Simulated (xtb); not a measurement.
xtb input (GFN1-xTB):

```bash
xtb mol.xyz --gfn 1 --sp --chrg -1 --uhf 0
```
mol.xyz:
```
9

C     -0.06202131    -0.12897927     0.24357143
C     -0.00836144    -0.78607026    -0.96303711
C     -0.01037813     0.73506140    -0.97201260
C     -0.03390126    -0.02224928     1.59714360
H      0.77768823    -1.43566092    -1.33626297
H      0.90443913     1.34040822    -1.07804562
H     -0.89271719     1.26925688    -1.34476163
H      0.07922200    -0.89460119     2.23650899
H     -0.18065935     0.93402158     2.08856936
```

Output:

```
           -------------------------------------------------
          |                Calculation Setup                |
           -------------------------------------------------

           -------------------------------------------------
          |                 G F N 1 - x T B                 |
           -------------------------------------------------

        Reference                      10.1021/acs.jctc.7b00118
      * Hamiltonian:
        H0-scaling (s, p, d)           1.850000    2.250000    2.000000
        zeta-weighting                 0.000000
      * Dispersion:
        s8                             2.400000
        a1                             0.630000
        a2                             5.000000
        s9                             0.000000
      * Repulsion:
        kExp                           1.500000
        rExp                           1.000000
      * Coulomb:
        alpha                          2.000000
        third order                    atomic
        anisotropic                    false
      * Halogen bond correction:
        rad-scale                      1.300000
        damping                        0.440000

          ...................................................
          :                      SETUP                      :
          :.................................................:
          :  # basis functions                  26          :
          :  # atomic orbitals                  26          :
          :  # shells                           18          :
          :  # electrons                        22          :
          :  # halogen bonds                     0          :
          :  max. iterations                   250          :
          :  Hamiltonian                  GFN1-xTB          :
          :  restarted?                      false          :
          :  GBSA solvation                  false          :
          :  PC potential                    false          :
          :  electronic temp.          300.0000000     K    :
          :  accuracy                    1.0000000          :
          :  -> integral cutoff          0.2500000E+02      :
          :  -> integral neglect         0.1000000E-07      :
          :  -> SCF convergence          0.1000000E-05 Eh   :
          :  -> wf. convergence          0.2000000E-04 e    :
          :  Broyden damping             0.4000000          :
          :  net charge                         -1          :
          :  unpaired electrons                  0          :
          ...................................................

 iter      E             dE          RMSdq      gap      omega  full diag
   1    -11.3857041 -0.113857E+02  0.103E+01    4.52       0.0  T
   2    -11.4161270 -0.304228E-01  0.604E+00    3.93       1.0  T
   3    -11.4164517 -0.324693E-03  0.850E-01    3.98       1.0  T
   4    -11.4167921 -0.340452E-03  0.115E-01    3.95       1.0  T
   5    -11.4168139 -0.217643E-04  0.324E-02    3.96       1.0  T
   6    -11.4168152 -0.133753E-05  0.505E-03    3.95       6.6  T
   7    -11.4168153 -0.373037E-07  0.120E-03    3.95      27.7  T
   8    -11.4168153 -0.294327E-08  0.992E-05    3.95     336.1  T
   9    -11.4168153 -0.233662E-10  0.319E-05    3.95    1044.1  T

   *** convergence criteria satisfied after 9 iterations ***

         #    Occupation            Energy/Eh            Energy/eV
      -------------------------------------------------------------
         1        2.0000           -0.4138140             -11.2605
       ...           ...                  ...                  ...
         5        2.0000           -0.3110238              -8.4634
         6        2.0000           -0.3012667              -8.1979
         7        2.0000           -0.2854426              -7.7673
         8        2.0000           -0.2142237              -5.8293
         9        2.0000           -0.2008005              -5.4641
        10        2.0000           -0.1865458              -5.0762
        11        2.0000           -0.1095795              -2.9818 (HOMO)
        12                          0.0357280               0.9722 (LUMO)
        13                          0.1003544               2.7308
        14                          0.1096882               2.9848
        15                          0.1416514               3.8545
        16                          0.1520458               4.1374
       ...                                ...                  ...
        26                          0.9805887              26.6832
      -------------------------------------------------------------
                  HL-Gap            0.1453075 Eh            3.9540 eV
             Fermi-level           -0.0369258 Eh           -1.0048 eV

 SCC (total)                   0 d,  0 h,  0 min,  0.009 sec
 SCC setup                      ...        0 min,  0.000 sec (  2.049%)
 Dispersion                     ...        0 min,  0.000 sec (  1.050%)
 classical contributions        ...        0 min,  0.000 sec (  0.464%)
 integral evaluation            ...        0 min,  0.002 sec ( 22.591%)
 iterations                     ...        0 min,  0.003 sec ( 29.253%)
 molecular gradient             ...        0 min,  0.004 sec ( 40.432%)
 printout                       ...        0 min,  0.000 sec (  3.812%)

         :::::::::::::::::::::::::::::::::::::::::::::::::::::
         ::                     SUMMARY                     ::
         :::::::::::::::::::::::::::::::::::::::::::::::::::::
         :: total energy             -11.233386076389 Eh    ::
         :: gradient norm              0.019671394648 Eh/a0 ::
         :: HOMO-LUMO gap              3.954019653982 eV    ::
         ::.................................................::
         :: SCC energy               -11.416815260010 Eh    ::
         :: -> electrostatic           0.120021560637 Eh    ::
         :: repulsion energy           0.185756061741 Eh    ::
         :: dispersion energy         -0.002326878120 Eh    ::
         :: halogen bond corr.         0.000000000000 Eh    ::
         :: add. restraining           0.000000000000 Eh    ::
         :: total charge              -1.000000000000 e     ::
         :::::::::::::::::::::::::::::::::::::::::::::::::::::

           -------------------------------------------------
          |                Property Printout                |
           -------------------------------------------------

    * Orbital Energies and Occupations

         #    Occupation            Energy/Eh            Energy/eV
      -------------------------------------------------------------
         1        2.0000           -0.4138140             -11.2605
         2        2.0000           -0.3876955             -10.5497
         3        2.0000           -0.3613575              -9.8330
         4        2.0000           -0.3246778              -8.8349
         5        2.0000           -0.3110238              -8.4634
         6        2.0000           -0.3012667              -8.1979
         7        2.0000           -0.2854426              -7.7673
         8        2.0000           -0.2142237              -5.8293
         9        2.0000           -0.2008005              -5.4641
        10        2.0000           -0.1865458              -5.0762
        11        2.0000           -0.1095795              -2.9818 (HOMO)
        12                          0.0357280               0.9722 (LUMO)
        13                          0.1003544               2.7308
        14                          0.1096882               2.9848
        15                          0.1416514               3.8545
        16                          0.1520458               4.1374
        17                          0.1571118               4.2752
Note: The following floating-point exceptions are signalling: IEEE_DENORMAL
normal termination of xtb
        18                          0.1811668               4.9298
        19                          0.3909869              10.6393
        20                          0.4510007              12.2724
        21                          0.5039260              13.7125
        22                          0.5546486              15.0928
       ...                                ...                  ...
        26                          0.9805887              26.6832
      -------------------------------------------------------------
                  HL-Gap            0.1453075 Eh            3.9540 eV
             Fermi-level           -0.0369258 Eh           -1.0048 eV

  Mulliken/CM5 charges         n(s)   n(p)   n(d)
     1C     0.04661  0.03085   1.050  2.903  0.000
     2C    -0.40802 -0.46154   1.107  3.301  0.000
     3C    -0.07700 -0.17298   0.972  3.105  0.000
     4C    -0.33476 -0.43185   0.995  3.339  0.000
     5H    -0.03655  0.01703   1.037  0.000  0.000
     6H    -0.05832 -0.00629   1.058  0.000  0.000
     7H    -0.06290 -0.01059   1.063  0.000  0.000
     8H    -0.03312  0.01887   1.033  0.000  0.000
     9H    -0.03594  0.01651   1.036  0.000  0.000

Wiberg/Mayer (AO) data.
largest (>0.10) Wiberg bond orders for each atom

 ---------------------------------------------------------------------------
     #   Z sym  total        # sym  WBO       # sym  WBO       # sym  WBO
 ---------------------------------------------------------------------------
     1   6 C    3.950 --     4 C    1.618     2 C    1.350     3 C    0.962
     2   6 C    3.556 --     1 C    1.350     5 H    0.980     3 C    0.946
                             4 C    0.208
     3   6 C    3.905 --     7 H    0.978     6 H    0.971     1 C    0.962
                             2 C    0.946
     4   6 C    3.824 --     1 C    1.618     9 H    0.980     8 H    0.978
                             2 C    0.208
     5   1 H    1.020 --     2 C    0.980
     6   1 H    1.011 --     3 C    0.971
     7   1 H    1.034 --     3 C    0.978
     8   1 H    1.012 --     4 C    0.978
     9   1 H    1.012 --     4 C    0.980
 ---------------------------------------------------------------------------

Topologies differ in total number of bonds
Writing topology from bond orders to xtbtopo.mol

 dipole moment from electron density (au)
     X       Y       Z
   0.3309   0.6124   0.1332  total (Debye):    1.801

           -------------------------------------------------
          | TOTAL ENERGY              -11.233386076389 Eh   |
          | GRADIENT NORM               0.019671394648 Eh/α |
          | HOMO-LUMO GAP               3.954019653982 eV   |
           -------------------------------------------------

------------------------------------------------------------------------
------------------------------------------------------------------------
 total:
 SCF:
```
